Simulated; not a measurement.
# 1T (CdI2-type) TiSe2 (undistorted form, which takes a superstructure on cooling)

Level of theory: r²SCAN0 (plane waves, PAW).

Numerical settings: plane-wave cutoff 520 eV, 9×9×6 k mesh (along the axes of the cell as run), Fermi–Dirac smearing 0.05 eV, no spin polarisation, scalar-relativistic PAW data made under PBE.

Cell: relaxed at this level.

```yaml
lattice_constant_a: 3.564 Å
lattice_parameter_c: 6.356 Å
```

Measured, for comparison: lattice constant a 3.536 Å (temperature not stated, not corrected to a static lattice; as tabulated in Björkman (2014), arXiv:1406.2436); lattice parameter c 5.996 Å (temperature not stated, zero-point anharmonic expansion removed (computed with revB86b-DF2); no thermal correction; as tabulated in Björkman (2014), arXiv:1406.2436). Computed (rounded) less measured: lattice constant a +0.8 %, lattice parameter c +6.0 %.

Note: the cell comes from a level without a dispersion term, which matters for the spacing of layers, chains or molecules; the cell has widely spaced layers and the level no dispersion term, so their spacing and the moduli can rest on weak binding.

The computed numbers hold no vibrational or temperature effects.

Computing time: roughly 110 core-minutes.
